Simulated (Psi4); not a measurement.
# A workflow on C2H3N (acetonitrile)

We compute a geometry optimisation (TPSS/6-31G**), then vibrational wavenumbers of C2H3N (acetonitrile). The job is set up through a Python script.

The calculation is run with Psi4 1.11.

**What was measured.**

NIST CCCBDB quotes, for the gas: dipole moment 3.92 D.

The runs below are set against these values where they give the same quantity.

**1. The structure to begin with**

C2H3N: 6 atoms, total charge 0, spin state singlet. As SMILES, `CC#N`. All atoms were displaced at random from a relaxed shape. The run starts from this shape.

Bond lengths: C1–C2 1.571 Å, C2–N3 1.119 Å, C1–H4 0.968 Å, C1–H5 1.157 Å, C1–H6 1.066 Å. Angles: C1–C2–N3 171.7°, C2–C1–H4 112.0°, C2–C1–H5 100.6°, C2–C1–H6 107.4°, H4–C1–H5 116.8°, H4–C1–H6 104.9°, H5–C1–H6 115.1°.

**2. A structure relaxation at TPSS/6-31G(d,p) (density fitting, Cartesian functions) (run 1)**

c2h3n.sdf reads:

```

     RDKit          3D

  6  5  0  0  0  0  0  0  0  0999 V2000
   -0.3197    0.4076   -0.2920 C   0  0  0  0  0  0  0  0  0  0  0  0
    0.4996   -0.7244    0.4269 C   0  0  0  0  0  0  0  0  0  0  0  0
    1.1935   -1.4147    0.9688 N   0  0  0  0  0  0  0  0  0  0  0  0
    0.0899    0.6764   -1.1267 H   0  0  0  0  0  0  0  0  0  0  0  0
   -1.3602   -0.0944   -0.3599 H   0  0  0  0  0  0  0  0  0  0  0  0
   -0.2761    1.2745    0.3274 H   0  0  0  0  0  0  0  0  0  0  0  0
  2  1  1  0
  3  2  3  0
  4  1  1  0
  5  1  1  0
  6  1  1  0
M  END
$$$$
```

calc.py reads:

```python
import psi4
from rdkit import Chem

psi4.set_memory('1600 MB')
psi4.set_num_threads(1)
psi4.set_output_file('psi4.out', False)

rd = Chem.SDMolSupplier('c2h3n.sdf', removeHs=False, sanitize=False)[0]
xyz = rd.GetConformer().GetPositions()
atoms = '\n'.join(f'{a.GetSymbol()} {x:.4f} {y:.4f} {z:.4f}' for a, (x, y, z) in zip(rd.GetAtoms(), xyz))
mol = psi4.geometry('0 1\n' + atoms + '\nsymmetry c1')

psi4.set_options({
    'basis': '6-31G**',
    'reference': 'rks',
    'geom_maxiter': 60,
})

result = psi4.optimize("tpss")
print('E =', round(result, 9))
print(mol.to_string(dtype='xyz', units='Angstrom'))
```

Started as:

```sh
$ python calc.py
```

psi4.out:

```text
[...]
  Running in c1 symmetry.
[...]
  Nuclear repulsion =   58.169617572540474
[...]
  Multiplicity = 1
[...]
  Nalpha       = 11
  Nbeta        = 11
[...]
    Number of basis functions: 60
[...]
   @DF-RKS iter   1:  -132.49500411227271   -3.19645e-01   1.20272e-02 ADIIS/DIIS
[...]
   @DF-RKS iter   7:  -132.77911672284628   -1.33582e-12   6.19521e-09 DIIS
[...]
    Orbital Energies [Eh]
    ---------------------
    Doubly Occupied:
       1A    -14.114866     2A    -10.053958     3A    -10.037822
       4A     -0.830846     5A     -0.719257     6A     -0.471157
       7A     -0.421878     8A     -0.421818     9A     -0.309240
      10A     -0.286286    11A     -0.286276
[...]
  @DF-RKS Final Energy:  -132.77911672284628
   => Energetics <=
    Nuclear Repulsion Energy =             58.0377012805357495
    One-Electron Energy =                -292.8135802779689811
    Two-Electron Energy =                 120.8115463173249964
    DFT Exchange-Correlation Energy =     -18.8147840427380508
    Empirical Dispersion Energy =           0.0000000000000000
    VV10 Nonlocal Energy =                  0.0000000000000000
    Total Energy =                       -132.7791167228462825
[...]
 Multipole Moments:
 ------------------------------------------------------------------------------------
     Multipole            Electronic (a.u.)      Nuclear  (a.u.)        Total (a.u.)
 ------------------------------------------------------------------------------------
 L = 1.  Multiply by 2.5417464519 to convert [e a0] to [Debye]
 Dipole X            :          1.8382894           -2.6888604           -0.8505710
 Dipole Y            :         -2.2215936            3.2492552            1.0276616
 Dipole Z            :          1.4498412           -2.1204370           -0.6705959
 Magnitude           :                                                    1.4930700
[...]
  -Total Gradient:
     Atom            X                  Y                   Z
    ------   -----------------  -----------------  -----------------
       1       -0.000076759447     0.000013934998     0.000133269205
       2        0.000053856146    -0.000075479377     0.000034640708
       3       -0.000046045626     0.000067029548    -0.000037663467
       4        0.000058246697     0.000024114177    -0.000107535129
       5       -0.000005285957    -0.000018900925    -0.000008676897
       6        0.000020552601    -0.000012757432    -0.000010915385
[...]
    Final optimized geometry and variables:
    Molecular point group: c1
    Full point group: C1
    Geometry (in Angstrom), charge = 0, multiplicity = 1:
    C           -0.740250928906     0.894365514710    -0.583551719878
    C            0.093763965676    -0.113445670606     0.073966037350
    N            0.760270535617    -0.918460958146     0.599349049929
    H           -0.323698218255     1.146983309157    -1.565603475085
    H           -1.758236207677     0.511734405424    -0.720061925911
    H           -0.783921176479     1.804421745376     0.025649190391
[...]
```

On the terminal:

```text
Optimizer: Optimization complete!
E = -132.779116723
6
0 1 C2H3N
C                    -0.740250928906     0.894365514710    -0.583551719878
C                     0.093763965676    -0.113445670606     0.073966037350
N                     0.760270535617    -0.918460958146     0.599349049929
H                    -0.323698218255     1.146983309157    -1.565603475085
H                    -1.758236207677     0.511734405424    -0.720061925911
H                    -0.783921176479     1.804421745376     0.025649190391
```

It took 91 s on 1 thread of Intel Xeon Platinum 8259CL at 2.50GHz (Skylake/Cascade Lake), shared host; peak memory 0.8 GiB.

The path in brief:

```tsv
step	energy from the first frame kept (eV)	largest force (eV/Å)
0	0.0000	9.2258
1	-0.8031	1.7943
2	-0.8564	0.2890
3	-0.8603	0.1115
4	-0.8616	0.0912
5	-0.8618	0.0343
6	-0.8619	0.0079
```

After the run. Bond lengths: C1–C2 1.464 Å, C2–N3 1.170 Å, C1–H4 1.096 Å, C1–H5 1.096 Å, C1–H6 1.096 Å. Angles: C1–C2–N3 180.0°, C2–C1–H4 110.2°, C2–C1–H5 110.2°, C2–C1–H6 110.2°, H4–C1–H5 108.8°, H4–C1–H6 108.8°, H5–C1–H6 108.8°.

**3. Vibrational wavenumbers at TPSS/6-31G(d,p) (density fitting, Cartesian functions) (run 2)**

c2h3n.sdf reads:

```

     RDKit          3D

  6  5  0  0  0  0  0  0  0  0999 V2000
   -0.3183    0.3644   -0.2419 C   0  0  0  0  0  0  0  0  0  0  0  0
    0.5158   -0.6434    0.4156 C   0  0  0  0  0  0  0  0  0  0  0  0
    1.1823   -1.4484    0.9410 N   0  0  0  0  0  0  0  0  0  0  0  0
    0.0983    0.6171   -1.2240 H   0  0  0  0  0  0  0  0  0  0  0  0
   -1.3362   -0.0182   -0.3784 H   0  0  0  0  0  0  0  0  0  0  0  0
   -0.3619    1.2745    0.3673 H   0  0  0  0  0  0  0  0  0  0  0  0
  2  1  1  0
  3  2  3  0
  4  1  1  0
  5  1  1  0
  6  1  1  0
M  END
$$$$
```

job.py reads:

```python
import psi4
from rdkit import Chem

psi4.set_memory(1600000000)
psi4.set_num_threads(1)
psi4.set_output_file('run.log', False)

rd = Chem.SDMolSupplier('c2h3n.sdf', removeHs=False, sanitize=False)[0]
xyz = rd.GetConformer().GetPositions()
atoms = '\n'.join(f'{a.GetSymbol()} {x:.4f} {y:.4f} {z:.4f}' for a, (x, y, z) in zip(rd.GetAtoms(), xyz))
m = psi4.geometry('0 1\n' + atoms + '\nsymmetry c1')

psi4.set_options({
    'basis': '6-31G**',
    't': 600.0,
    'rotational_symmetry_number': 3,
})

e, wfn = psi4.frequency('tpss', return_wfn=True)
print(f'total energy {e:.8f} hartree = {e * 27.211386:.5f} eV')
print('wavenumbers / cm^-1:', wfn.frequencies().np.round(1))
for k in ('ZPVE', 'ENTHALPY', 'GIBBS FREE ENERGY'):
    print(f'{k}: {psi4.variable(k):.8f} Eh')
```

Started as:

```sh
$ python job.py
```

run.log (excerpt; [...] marks lines left out):

```text
[...]
  Running in c1 symmetry.
[...]
  Nuclear repulsion =   58.042104315855511
[...]
  Multiplicity = 1
[...]
  Nalpha       = 11
  Nbeta        = 11
[...]
    Number of basis functions: 60
[...]
   @DF-RKS iter   1:  -132.54482117961567   -3.50640e-01   1.14436e-02 ADIIS/DIIS
[...]
   @DF-RKS iter  11:  -132.77911557762945   -1.42109e-12   1.56461e-09 DIIS
[...]
  @DF-RKS Final Energy:  -132.77911557762945
   => Energetics <=
    Nuclear Repulsion Energy =             58.0416279634588932
    One-Electron Energy =                -292.8208511697239373
    Two-Electron Energy =                 120.8153237482709983
    DFT Exchange-Correlation Energy =     -18.8152161196354193
    Empirical Dispersion Energy =           0.0000000000000000
    VV10 Nonlocal Energy =                  0.0000000000000000
    Total Energy =                       -132.7791155776294545
[...]
 Multipole Moments:
 ------------------------------------------------------------------------------------
     Multipole            Electronic (a.u.)      Nuclear  (a.u.)        Total (a.u.)
 ------------------------------------------------------------------------------------
[...]
  -Total Gradient:
     Atom            X                  Y                   Z
    ------   -----------------  -----------------  -----------------
       1       -0.000287896094     0.000365362213     0.000441015266
       2        0.000018078356    -0.000174904271    -0.000012137693
       3       -0.000045050592     0.000083316500    -0.000031260614
       4        0.000177973624     0.000163967276    -0.000079242150
       5        0.000162474895     0.000043179153     0.000181707024
       6       -0.000022650472    -0.000485688004    -0.000499733366
[...]
  ==> Harmonic Vibrational Analysis <==
[...]
  Freq [cm^-1]                 373.3977            373.7118            918.1903
[...]
  IR activ [km/mol]             0.2335              0.2312              1.2125
[...]
  Freq [cm^-1]                1052.4423           1052.5312           1410.7308
[...]
  IR activ [km/mol]             2.0913              2.0939              1.4901
[...]
  Freq [cm^-1]                1485.0258           1485.3177           2308.1908
[...]
  IR activ [km/mol]             8.6385              8.6810              6.3226
[...]
  Freq [cm^-1]                3031.6372           3107.9337           3110.1951
[...]
  IR activ [km/mol]             4.5156              3.2370              3.2207
[...]
```

The script printed:

```text
Warning: used thermodynamics relations inappropriate for low-frequency modes: ['373.3977' '373.7118']
total energy -132.77911663 hartree = -3613.10380 eV
wavenumbers / cm^-1: [ 373.4  373.7  918.2 1052.4 1052.5 1410.7 1485.  1485.3 2308.2 3031.6
 3107.9 3110.2]
ZPVE: 0.04490110 Eh
ENTHALPY: -132.72222112 Eh
GIBBS FREE ENERGY: -132.78783076 Eh
```

Wall time 7.3 min (1 thread of Intel Xeon Platinum 8259CL at 2.50GHz (Skylake/Cascade Lake), shared host); peak memory 0.8 GiB.

**4. Summary of results**

| quantity | value |
| --- | --- |
| run 1, TPSS/6-31G**: total energy at the end | -132.77912 Eh |
| run 1, TPSS/6-31G**: dipole moment | 3.80 D |
| run 1, TPSS/6-31G**: HOMO energy | -7.79 eV |
| run 1, TPSS/6-31G**: LUMO energy | 0.19 eV |
| run 1, TPSS/6-31G**: HOMO–LUMO gap | 7.98 eV |
| run 2, TPSS/6-31G**: lowest harmonic wavenumber | 373 cm⁻¹ |
| run 2, TPSS/6-31G**: highest harmonic wavenumber | 3110 cm⁻¹ |
| run 2, TPSS/6-31G**: zero-point energy | 117.9 kJ/mol |
| run 2, TPSS/6-31G**: ideal-gas entropy at 600 K (symmetry number 3 as used) | 68.6 cal/(mol K) |

The optimisation (run 1, TPSS/6-31G**) took 7 steps and changed the energy by -0.862 eV. All 12 modes (run 2, TPSS/6-31G**) are real, so the shape is a minimum at this level. Experiment gives 3.92 D for the dipole moment (NIST CCCBDB), so the computed value is 0.12 D (3 %) too low.
